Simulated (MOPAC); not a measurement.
Job for MOPAC: PM7 on CH2O2 (SMILES O=CO), a point of a torsion scan.

```
PM7 1SCF PRECISE CHARGE=0 THREADS=1
CH2O2

O     -1.39168563 1    -0.66188389 1    -0.47388078 1
C     -0.44934832 1    -0.11845565 1     0.00007795 1
O      0.81349099 1    -0.46788350 1    -0.25935399 1
H     -0.53719811 1     0.74793731 1     0.69048834 1
H      1.45802300 1     0.22101007 1    -0.05666193 1
```

It printed:

```
*******************************************************************************
 **                                                                           **
 **                              MOPAC v23.2.5                                **
 **                                                                           **
 *******************************************************************************
 ** MOPAC's Digital Object Identifier: https://doi.org/10.5281/zenodo.6511958 **
 **                                                                           **
 ** Please cite the open-source release paper for use of this MOPAC version:  **
 ** J. E. Moussa and J. J. P. Stewart (2026)                                  **
 ** MOPAC: An open-source semiempirical molecular orbital program             **
 ** J. Open Source Softw., 11(119), 8025, https://doi.org/10.21105/joss.08025 **
 *******************************************************************************

                              PM7 CALCULATION RESULTS

 *******************************************************************************
 *  PM7        - The PM7 Hamiltonian to be used
 *
 *
 *
 *                 CHARGE ON SYSTEM = 0
 *
 *
 *
 *  PRECISE    - TIGHTER CRITERIA TO BE USED
 *  1SCF       - DO 1 SCF AND THEN STOP
 *  THREADS=1  - MULTI-THREADING NOT USED
 *  T=         - A TIME OF 172800.0 SECONDS REQUESTED
 *  DUMP=N     - RESTART FILE WRITTEN EVERY 7200.0 SECONDS REQUESTED
 *******************************************************************************
PM7 1SCF PRECISE CHARGE=0 THREADS=1
 CH2O2

   ATOM   CHEMICAL          X               Y               Z
  NUMBER   SYMBOL      (ANGSTROMS)     (ANGSTROMS)     (ANGSTROMS)

     1       O         -1.39168563  *  -0.66188389  *  -0.47388078  *
     2       C         -0.44934832  *  -0.11845565  *   0.00007795  *
     3       O          0.81349099  *  -0.46788350  *  -0.25935399  *
     4       H         -0.53719811  *   0.74793731  *   0.69048834  *
     5       H          1.45802300  *   0.22101007  *  -0.05666193  *



          CARTESIAN COORDINATES

    NO.       ATOM           X           Y           Z

     1         O         -1.3917     -0.6619     -0.4739
     2         C         -0.4493     -0.1185      0.0001
     3         O          0.8135     -0.4679     -0.2594
     4         H         -0.5372      0.7479      0.6905
     5         H          1.4580      0.2210     -0.0567

 General Reference for PM7:
 "Optimization of Parameters for Semiempirical Methods VI: More Modifications to the
 NDDO Approximations and Re-optimization of Parameters", J. J. P. Stewart, J. Mol. Mod., 1:32, 19 (2013)
 https://link.springer.com/article/10.1007/s00894-012-1667-x

           Empirical Formula: C H2 O2  =     5 atoms



      MOLECULAR POINT GROUP   :   C1


      RHF CALCULATION, NO. OF DOUBLY OCCUPIED LEVELS = 9


 -------------------------------------------------------------------------------
 PM7 1SCF PRECISE CHARGE=0 THREADS=1
 CH2O2



     1SCF WAS SPECIFIED, SO BFGS WAS NOT USED
     SCF FIELD WAS ACHIEVED


                              PM7 CALCULATION
                                                       MOPAC v23.2.5 Linux




          FINAL HEAT OF FORMATION =        -78.75897 KCAL/MOL =    -329.52753 KJ/MOL


          COSMO AREA              =         71.08 SQUARE ANGSTROMS
          COSMO VOLUME            =         52.26 CUBIC ANGSTROMS

          IONIZATION POTENTIAL    =         11.161741 EV
          HOMO LUMO ENERGIES (EV) =        -11.162  0.695
          NO. OF FILLED LEVELS    =          9
          MOLECULAR WEIGHT        =         46.0256         POINT GROUP:  C1

          MOLECULAR DIMENSIONS (Angstroms)

            Atom       Atom       Distance
            H     5    O     1     3.01238
            H     4    O     3     1.89233
            H     5    O     3     0.19215


          SCF CALCULATIONS        =          1





   ATOM   CHEMICAL          X               Y               Z
  NUMBER   SYMBOL      (ANGSTROMS)     (ANGSTROMS)     (ANGSTROMS)

     1       O         -1.39168563  *  -0.66188389  *  -0.47388078  *
     2       C         -0.44934832  *  -0.11845565  *   0.00007795  *
     3       O          0.81349099  *  -0.46788350  *  -0.25935399  *
     4       H         -0.53719811  *   0.74793731  *   0.69048834  *
     5       H          1.45802300  *   0.22101007  *  -0.05666193  *

                             CARTESIAN COORDINATES

   1    O       -1.391685630    -0.661883890    -0.473880780
   2    C       -0.449348320    -0.118455650     0.000077950
   3    O        0.813490990    -0.467883500    -0.259353990
   4    H       -0.537198110     0.747937310     0.690488340
   5    H        1.458023000     0.221010070    -0.056661930


           Empirical Formula: C H2 O2  =     5 atoms



      MOLECULAR POINT GROUP   :   C1


                  EIGENVALUES
 -31.84497 -31.09568 -22.67746 -19.68943 -15.81339 -15.64915 -14.19077 -12.42226
 -11.16174   0.69524   1.92019   3.79273   4.60259   5.37012


              NET ATOMIC CHARGES AND DIPOLE CONTRIBUTIONS

  ATOM NO.   TYPE          CHARGE      No. of ELECS.   s-Pop       p-Pop
    1          O          -0.423385        6.4234     1.87021     4.55317
    2          C           0.528145        3.4719     1.13272     2.33914
    3          O          -0.557781        6.5578     1.81517     4.74261
    4          H           0.105148        0.8949     0.89485
    5          H           0.347873        0.6521     0.65213
 DIPOLE           X         Y         Z       TOTAL
 POINT-CHG.     1.676     3.046     1.913     3.968
 HYBRID         0.249    -0.058    -0.111     0.278
 SUM            1.924     2.988     1.801     3.985


          ATOMIC ORBITAL ELECTRON POPULATIONS

     Atom    s        px        py        pz
    1  O   1.87021   1.42222   1.59418   1.53677
    2  C   1.13272   0.74410   0.82041   0.77462
    3  O   1.81517   1.33292   1.56719   1.84250
    4  H   0.89485
    5  H   0.65213

 **********************
 *                    *
 * JOB ENDED NORMALLY *
 *                    *
 **********************




 == MOPAC DONE ==
```

The run finished.

Cost: roughly 0.03 core-seconds.
